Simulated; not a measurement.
System: rock-salt SnTe (cubic form, which distorts at low temperature). Method: PBEsol (PAW).

Numerical settings: plane-wave cutoff 500 eV, 12×12×12 k mesh, Fermi–Dirac smearing 0.05 eV, scalar-relativistic PAW data made under PBE.

Cell (relaxed at this level):

```xyz
2
Lattice="0.0000 3.1442 3.1442 3.1442 0.0000 3.1442 3.1442 3.1442 0.0000" Properties=species:S:1:pos:R:3 pbc="T T T"
Sn     0.0000     0.0000     0.0000
Te     3.1442     3.1442     3.1442
```

Question: Estimate the band gap that the calculation returns.

Answer: 
* **band gap**: 0.16 eV (on the SCF k mesh)

Measured, for comparison: band gap 0.3 eV (4 K, not corrected to a static lattice, bulk gap, ARPES or transport; rounded; as tabulated in Ando (2013), arXiv:1304.5693).

Note: symmetry holds this phase in the static calculation, where it need not be a minimum.

Spin–orbit coupling is not included; with these elements it can move the gap by several tenths of an eV or more.

Computed values are for the static lattice.

Computing time: about 40 core-seconds (a rough figure).

The program is a first-principles code.
